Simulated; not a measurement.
# NO (doublet): from Hartree-Fock to the top rungs at distance N1–O2 = 1.043 Å, 6-31G, part 2 of 2

Gaussian basis; 6-31G, core rule «outside noble gas», up to 2 orbitals frozen.

## (11) CCSDTQ on UHF

in.yaml

```yaml
crystal:
  periodic: [false, false, false]
  atoms:
    - {symbol: N, position_ang: [0.000000, 0.000000, 0.000000]}
    - {symbol: O, position_ang: [0.000000, 0.000000, 1.043000]}
basis:
  gaussian: {orbitals: 6-31G}
magnetization: {spin_polarized: true, initial_magnetization: 1}
correlation: {method: ccsdtq, electrons: outside_noble_gas}
```

Started as:

```sh
$ dft run in.yaml --threads 1 --pin off --events-out ev --progress --plain --max-ram 2393MiB
```

Output:

```text
Functional definition: HF
  name "HF"
  cite "Fock, Z. Phys. 61, 126 (1930) doi:10.1007/BF01340294"
  parent pbe
  exchange = exact_x
  correlation = 0
339 factors; integrals over basis functions are off by at most 2.9e-8 eV
mean field evaluation 1: about -3513.6734 eV, gradient 9.1e0 eV
mean field evaluation 2: about -3513.7025 eV, gradient 9.1e0 eV
mean field evaluation 4: about -3514.1255 eV, gradient 2.0e0 eV
mean field evaluation 8: about -3514.1468 eV, gradient 1.3e-2 eV
mean field evaluation 16: about -3514.0917 eV, gradient 2.0e0 eV
mean field evaluation 32: about -3514.1514 eV, gradient 3.8e-1 eV
mean field -3514.14678716 eV, -129.1425124538 hartree, gradient 2.6e-6 eV, S^2 0.758326; 2 other end points of the search recorded, 0 dependent functions left out
2 core orbitals not correlated: weight in the atoms' cores, before any rotation towards them, 1.000 or more for the frozen orbitals, at most 0.000 for the correlated occupied ones
reference -3514.14678716 eV, -129.1425124538 hartree; 6, 5 occupied and 10, 11 virtual orbitals, 339 factors
second order -5.52086726 eV of doubles, -0.00000000 eV of singles
cycle   1  -5.33700467 eV  change    1.8e-1 eV  update   7.6e-2
cycle   2  -5.64186624 eV  change   -3.0e-1 eV  update   3.4e-2
cycle   3  -5.76741988 eV  change   -1.3e-1 eV  update   1.4e-2
cycle   4  -5.76290397 eV  change    4.5e-3 eV  update   3.5e-3
cycle   5  -5.76701194 eV  change   -4.1e-3 eV  update   1.8e-3
cycle   6  -5.76725957 eV  change   -2.5e-4 eV  update   7.1e-4
cycle   7  -5.76685241 eV  change    4.1e-4 eV  update   3.6e-4
cycle   8  -5.76703395 eV  change   -1.8e-4 eV  update   1.8e-4
cycle   9  -5.76707604 eV  change   -4.2e-5 eV  update   7.3e-5
cycle  10  -5.76704253 eV  change    3.4e-5 eV  update   3.0e-5
cycle  11  -5.76706501 eV  change   -2.2e-5 eV  update   1.2e-5
cycle  12  -5.76705621 eV  change    8.8e-6 eV  update   5.1e-6
cycle  13  -5.76706206 eV  change   -5.9e-6 eV  update   1.9e-6
cycle  14  -5.76706332 eV  change   -1.3e-6 eV  update   6.2e-7
cycle  15  -5.76706340 eV  change   -8.5e-8 eV  update   3.3e-7
Total energy: -3519.91385056 eV, -129.3544481248 hartree
```

Wall time 33 s (1 thread of Arm Neoverse V2, shared host); peak memory 0.47 GiB.

From the report: ⟨S²⟩ of the determinant 0.758 (pure doublet: 0.75); correlation -5.7671 eV; T1 0.013; largest double amplitude 0.11.

## (12) CASSCF and MRCISD+Q, 3 electrons in 3 orbitals

in.yaml

```yaml
crystal:
  periodic: [false, false, false]
  atoms:
    - {symbol: N, position_ang: [0.000000, 0.000000, 0.000000]}
    - {symbol: O, position_ang: [0.000000, 0.000000, 1.043000]}
basis:
  gaussian: {orbitals: 6-31G}
magnetization: {spin_polarized: false, initial_magnetization: 1}
correlation: {method: fic_mrcisd_q, electrons: outside_noble_gas, active_space: {window: {electrons: 3, orbitals: 3}}}
```

Same command.

Output:

```text
Functional definition: HF
  name "HF"
  cite "Fock, Z. Phys. 61, 126 (1930) doi:10.1007/BF01340294"
  parent pbe
  exchange = exact_x
  correlation = 0
212 factors; integrals over basis functions are off by at most 1.2e-4 eV
mean field evaluation 1: about -3513.6032 eV, gradient 1.2e1 eV
mean field evaluation 2: about -3513.6317 eV, gradient 1.2e1 eV
mean field evaluation 4: about -3514.0293 eV, gradient 3.2e0 eV
mean field evaluation 8: about -3514.0494 eV, gradient 1.8e-3 eV
mean field evaluation 16: about -3514.0565 eV, gradient 4.5e-3 eV
mean field -3514.04944139 eV, -129.1389350627 hartree, gradient 2.1e-6 eV, S^2 0.750000; 2 other end points of the search recorded, 0 dependent functions left out
reference -3514.04944139 eV, -129.1389350627 hartree; 8, 7 occupied and 10, 11 virtual orbitals, 212 factors
state -3515.00123935 eV, -129.1739129925 hartree
contracted CI cycle   1: correlation 0.00000000 eV, 0.0000000000 hartree, residual 2.07e1 eV
contracted CI cycle   2: correlation -4.29272304 eV, -0.1577546620 hartree, residual 3.89e0 eV
contracted CI cycle   3: correlation -4.49720598 eV, -0.1652692713 hartree, residual 1.11e0 eV
contracted CI cycle   4: correlation -4.51701060 eV, -0.1659970778 hartree, residual 3.45e-1 eV
contracted CI cycle   5: correlation -4.51899090 eV, -0.1660698526 hartree, residual 1.21e-1 eV
contracted CI cycle   6: correlation -4.51920066 eV, -0.1660775612 hartree, residual 3.41e-2 eV
contracted CI cycle   7: correlation -4.51921679 eV, -0.1660781537 hartree, residual 8.64e-3 eV
contracted CI cycle   8: correlation -4.51921793 eV, -0.1660781958 hartree, residual 2.50e-3 eV
contracted CI cycle   9: correlation -4.51921804 eV, -0.1660781999 hartree, residual 9.30e-4 eV
state -3515.00123935 eV, -129.1739129925 hartree; corrected -3519.78062199 eV, -129.3495520650 hartree
Total energy: -3519.78062199 eV, -129.3495520650 hartree
```

It took 0.3 s on 1 thread of Arm Neoverse V2, shared host.

From the report: 5 determinants; active occupations 1.94, 1.00, 0.06.

## (13) CASSCF and NEVPT2, 3 electrons in 3 orbitals

in.yaml

```yaml
crystal:
  periodic: [false, false, false]
  atoms:
    - {symbol: N, position_ang: [0.000000, 0.000000, 0.000000]}
    - {symbol: O, position_ang: [0.000000, 0.000000, 1.043000]}
basis:
  gaussian: {orbitals: 6-31G}
magnetization: {spin_polarized: false, initial_magnetization: 1}
correlation: {method: sc_nevpt2, electrons: outside_noble_gas, active_space: {window: {electrons: 3, orbitals: 3}}}
```

Same command.

Output:

```text
Functional definition: HF
  name "HF"
  cite "Fock, Z. Phys. 61, 126 (1930) doi:10.1007/BF01340294"
  parent pbe
  exchange = exact_x
  correlation = 0
212 factors; integrals over basis functions are off by at most 1.2e-4 eV
mean field evaluation 1: about -3513.6032 eV, gradient 1.2e1 eV
mean field evaluation 2: about -3513.6317 eV, gradient 1.2e1 eV
mean field evaluation 4: about -3514.0293 eV, gradient 3.2e0 eV
mean field evaluation 8: about -3514.0494 eV, gradient 1.8e-3 eV
mean field evaluation 16: about -3514.0565 eV, gradient 4.5e-3 eV
mean field -3514.04944139 eV, -129.1389350627 hartree, gradient 2.1e-6 eV, S^2 0.750000; 2 other end points of the search recorded, 0 dependent functions left out
reference -3514.04944139 eV, -129.1389350627 hartree; 8, 7 occupied and 10, 11 virtual orbitals, 212 factors
state -3515.00123935 eV, -129.1739129925 hartree
state -3515.00123935 eV, -129.1739129925 hartree; corrected -3519.62568919 eV, -129.3438583899 hartree
Total energy: -3519.62568919 eV, -129.3438583899 hartree
```

Wall time 0.18 s (1 thread of Arm Neoverse V2, shared host).

From the report: 5 determinants; active occupations 1.94, 1.00, 0.06.

## (14) CASSCF and MRCISD+Q, 11 electrons in 8 orbitals

in.yaml

```yaml
crystal:
  periodic: [false, false, false]
  atoms:
    - {symbol: N, position_ang: [0.000000, 0.000000, 0.000000]}
    - {symbol: O, position_ang: [0.000000, 0.000000, 1.043000]}
basis:
  gaussian: {orbitals: 6-31G}
magnetization: {spin_polarized: false, initial_magnetization: 1}
correlation: {method: fic_mrcisd_q, electrons: outside_noble_gas, active_space: {window: {electrons: 11, orbitals: 8}, shells: [{species: "N", l: s, shell: 2}, {species: "N", l: p, shell: 2}, {species: O, l: s, shell: 2}, {species: O, l: p, shell: 2}]}}
```

The command is unchanged.

Output:

```text
Functional definition: HF
  name "HF"
  cite "Fock, Z. Phys. 61, 126 (1930) doi:10.1007/BF01340294"
  parent pbe
  exchange = exact_x
  correlation = 0
339 factors; integrals over basis functions are off by at most 2.9e-8 eV
mean field evaluation 1: about -3513.6032 eV, gradient 1.2e1 eV
mean field evaluation 2: about -3513.6318 eV, gradient 1.2e1 eV
mean field evaluation 4: about -3514.0294 eV, gradient 3.2e0 eV
mean field evaluation 8: about -3514.0495 eV, gradient 1.8e-3 eV
mean field evaluation 16: about -3514.0566 eV, gradient 4.5e-3 eV
mean field -3514.04951360 eV, -129.1389377164 hartree, gradient 2.1e-6 eV, S^2 0.750000; 2 other end points of the search recorded, 0 dependent functions left out
reference -3514.04951360 eV, -129.1389377164 hartree; 8, 7 occupied and 10, 11 virtual orbitals, 339 factors
state -3517.02976930 eV, -129.2484600932 hartree
contracted CI cycle   1: correlation 0.00000000 eV, 0.0000000000 hartree, residual 1.59e1 eV
contracted CI cycle   2: correlation -2.66295578 eV, -0.0978618199 hartree, residual 3.00e0 eV
contracted CI cycle   3: correlation -2.75883261 eV, -0.1013852285 hartree, residual 6.98e-1 eV
contracted CI cycle   4: correlation -2.76474452 eV, -0.1016024872 hartree, residual 1.61e-1 eV
contracted CI cycle   5: correlation -2.76502986 eV, -0.1016129733 hartree, residual 3.48e-2 eV
contracted CI cycle   6: correlation -2.76504234 eV, -0.1016134317 hartree, residual 6.95e-3 eV
contracted CI cycle   7: correlation -2.76504287 eV, -0.1016134514 hartree, residual 1.34e-3 eV
state -3517.02976930 eV, -129.2484600932 hartree; corrected -3519.88809207 eV, -129.3535015178 hartree
Total energy: -3519.88809207 eV, -129.3535015178 hartree
Checks for a lower state left out: starts, orbital_swaps
```

It took 1.4 s on 1 thread of Arm Neoverse V2, shared host.

From the report: 392 determinants; active occupations 2.00, 1.99, 1.98, 1.98, 1.94, 1.02, 0.06, 0.02.

## (15) CASSCF and NEVPT2, 11 electrons in 8 orbitals

in.yaml

```yaml
crystal:
  periodic: [false, false, false]
  atoms:
    - {symbol: N, position_ang: [0.000000, 0.000000, 0.000000]}
    - {symbol: O, position_ang: [0.000000, 0.000000, 1.043000]}
basis:
  gaussian: {orbitals: 6-31G}
magnetization: {spin_polarized: false, initial_magnetization: 1}
correlation: {method: sc_nevpt2, electrons: outside_noble_gas, active_space: {window: {electrons: 11, orbitals: 8}, shells: [{species: "N", l: s, shell: 2}, {species: "N", l: p, shell: 2}, {species: O, l: s, shell: 2}, {species: O, l: p, shell: 2}]}}
```

The command is unchanged.

Output:

```text
Functional definition: HF
  name "HF"
  cite "Fock, Z. Phys. 61, 126 (1930) doi:10.1007/BF01340294"
  parent pbe
  exchange = exact_x
  correlation = 0
339 factors; integrals over basis functions are off by at most 2.9e-8 eV
mean field evaluation 1: about -3513.6032 eV, gradient 1.2e1 eV
mean field evaluation 2: about -3513.6318 eV, gradient 1.2e1 eV
mean field evaluation 4: about -3514.0294 eV, gradient 3.2e0 eV
mean field evaluation 8: about -3514.0495 eV, gradient 1.8e-3 eV
mean field evaluation 16: about -3514.0566 eV, gradient 4.5e-3 eV
mean field -3514.04951360 eV, -129.1389377164 hartree, gradient 2.1e-6 eV, S^2 0.750000; 2 other end points of the search recorded, 0 dependent functions left out
reference -3514.04951360 eV, -129.1389377164 hartree; 8, 7 occupied and 10, 11 virtual orbitals, 339 factors
state -3517.02976930 eV, -129.2484600932 hartree
state -3517.02976930 eV, -129.2484600932 hartree; corrected -3519.28271970 eV, -129.3312544936 hartree
Total energy: -3519.28271970 eV, -129.3312544936 hartree
Checks for a lower state left out: starts, orbital_swaps
```

Wall time 0.72 s (1 thread of Arm Neoverse V2, shared host).

From the report: 392 determinants; active occupations 2.00, 1.99, 1.98, 1.98, 1.94, 1.02, 0.06, 0.02.

## (16) Full CI

in.yaml

```yaml
crystal:
  periodic: [false, false, false]
  atoms:
    - {symbol: N, position_ang: [0.000000, 0.000000, 0.000000]}
    - {symbol: O, position_ang: [0.000000, 0.000000, 1.043000]}
basis:
  gaussian: {orbitals: 6-31G}
magnetization: {spin_polarized: false, initial_magnetization: 1}
correlation: {method: fci, electrons: outside_noble_gas}
```

Same command.

Output:

```text
Functional definition: HF
  name "HF"
  cite "Fock, Z. Phys. 61, 126 (1930) doi:10.1007/BF01340294"
  parent pbe
  exchange = exact_x
  correlation = 0
339 factors; integrals over basis functions are off by at most 2.9e-8 eV
mean field evaluation 1: about -3513.6032 eV, gradient 1.2e1 eV
mean field evaluation 2: about -3513.6318 eV, gradient 1.2e1 eV
mean field evaluation 4: about -3514.0294 eV, gradient 3.2e0 eV
mean field evaluation 8: about -3514.0495 eV, gradient 1.8e-3 eV
mean field evaluation 16: about -3514.0566 eV, gradient 4.5e-3 eV
mean field -3514.04951360 eV, -129.1389377164 hartree, gradient 2.1e-6 eV, S^2 0.750000; 2 other end points of the search recorded, 0 dependent functions left out
mean field evaluation 32: about -3514.1255 eV, gradient 2.0e0 eV
2 core orbitals not correlated: weight in the atoms' cores, before any rotation towards them, 1.000 or more for the frozen orbitals, at most 0.000 for the correlated occupied ones
reference -3514.04951360 eV, -129.1389377164 hartree; 6, 5 occupied and 10, 11 virtual orbitals, 339 factors
state -3519.91586197 eV, -129.3545220429 hartree
Total energy: -3519.91586197 eV, -129.3545220429 hartree
```

It took 2.7 min on 1 thread of Arm Neoverse V2, shared host; peak memory 0.98 GiB.

From the report: 8,744,736 determinants, symmetry B1.

## (17) How many determinants matter

Natural occupations of the FCI state about the gap (report; correlated orbitals 2 to 11): 1.978, 1.972, 1.968, 1.935, 1.011, 0.068, 0.022, 0.013, 0.013, 0.009. The count of effectively unpaired electrons, Σ n²(2 − n)², is 1.05; a single determinant of this spin has 1.

## (18) The ladder

The yardstick is full CI for this spin, exact in this basis with these frozen cores. Rows without a time come out of other runs: HF, MP2 and CCSD of CCSD(T), CCSDT of CCSDT(Q), CASSCF and MRCISD of the multireference runs. The times of RCCSD(T), UCCSD(T) include forces.

Differences are taken before rounding.

```tsv
method	energy from the lowest RHF (kcal/mol)	from FCI (kcal/mol)	time
RHF	0.00	+135.28	
UHF	-2.24	+133.04	
RMP2	-130.78	+4.50	
UMP2	-129.56	+5.73	
CISD	-123.88	+11.40	0.54 s
RCCSD	-131.03	+4.26	
UCCSD	-131.16	+4.12	
RCCSD(T)	-134.50	+0.78	0.39 s
UCCSD(T)	-134.51	+0.77	0.39 s
BCCD(T)	-134.46	+0.82	0.39 s
RCCSDT	-134.70	+0.58	
UCCSDT	-134.72	+0.57	
CISDTQ	-134.79	+0.49	8.5 s
RCCSDT(Q)	-135.28	0.00	3.1 s
UCCSDT(Q)	-135.29	-0.01	2.7 s
RCCSDTQ	-135.23	+0.05	32 s
UCCSDTQ	-135.24	+0.05	33 s
CASSCF pair	-21.95	+113.33	
NEVPT2 pair	-128.59	+6.69	0.18 s
MRCISD pair	-126.16	+9.12	
MRCISD+Q pair	-132.16	+3.12	0.3 s
CASSCF valence	-68.73	+66.55	
NEVPT2 valence	-120.68	+14.60	0.72 s
MRCISD valence	-132.49	+2.79	
MRCISD+Q valence	-134.64	+0.64	1.4 s
FCI	-135.28	0	2.7 min
```

Among the levels timed on like hardware and quicker than the yardstick, those that no quicker one beats, quickest first: NEVPT2 pair (0.18 s, +6.69 kcal/mol); MRCISD+Q pair (0.3 s, +3.12 kcal/mol); UCCSD(T) (0.39 s, +0.77 kcal/mol); MRCISD+Q valence (1.4 s, +0.64 kcal/mol); UCCSDT(Q) (2.7 s, -0.01 kcal/mol); RCCSDT(Q) (3.1 s, 0.00 kcal/mol). 

## (19) Summary of results

What follows sums up all 2 parts.

| quantity | value |
| --- | --- |
| FCI below the RHF energy | -5.8664 eV |
| RMP2 from FCI | +4.50 kcal/mol |
| UMP2 from FCI | +5.73 kcal/mol |
| RCCSD from FCI | +4.26 kcal/mol |
| RCCSD(T) from FCI | +0.78 kcal/mol |
| UCCSD(T) from FCI | +0.77 kcal/mol |
| RCCSDT(Q) from FCI | 0.00 kcal/mol |
| UCCSDT(Q) from FCI | -0.01 kcal/mol |
| NEVPT2 pair from FCI | +6.69 kcal/mol |
| MRCISD+Q pair from FCI | +3.12 kcal/mol |
| NEVPT2 valence from FCI | +14.60 kcal/mol |
| levels within 1 kcal/mol (43 meV) | RCCSD(T), UCCSD(T), BCCD(T), RCCSDT, UCCSDT, CISDTQ, RCCSDT(Q), UCCSDT(Q), RCCSDTQ, UCCSDTQ, MRCISD+Q valence |
| T1 diagnostic | 0.016 |
| effectively unpaired electrons | 1.05 |

What this shows: RCCSD(T) misses by +0.78 kcal/mol, 0.6 % of the correlation energy. One determinant dominates. Of the multireference levels listed MRCISD+Q valence comes nearest in total energy (+0.64 kcal/mol), which doesn't show that its space is the better one. These misses are within one basis, not against nature; the frozen cores of restricted and unrestricted runs differ, which can shift their rows.
